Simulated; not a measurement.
In PBE (plane waves, PAW), PtS in the tetragonal phase (P4_2/mmc; Pt on 2c, S on 2e) relaxes to a = 3.532 Å, c = 6.111 Å. Pt has 4 nearest neighbours from 2.34 Å (square planar); S has 4 nearest neighbours from 2.34 Å (tetrahedral). Against the elements it lies at -0.44 eV/atom, with no fitted shifts.

It is gapped at this level: 0.41 eV (direct). The valence maximum lies at M and the conduction minimum at M.

Measured, for comparison: gap (eV) 0.80 [room temperature; as given in M. J. van Setten, M. Giantomassi, X. Gonze et al., Physical review. B. (2017), arXiv:1709.07349] against 0.41 (no spin–orbit coupling). The calculation is for a static lattice.

The first step of the workflow began from a Materials Project structure, measured or hypothetical; the Crystallography Open Database files this formula in space group No. 131, but the cells were not matched. Its standing as an ambient phase is unchecked. Symmetry was held in the PBE relaxation; whether a distortion lowers the energy is not shown. No spin polarisation was allowed. The references are the lowest solids computed at this level, not always the standard phases. Scalar-relativistic: spin–orbit coupling is off unless named, which matters more the heavier the elements.

Potentials: the earlier of the program's two PAW sets.
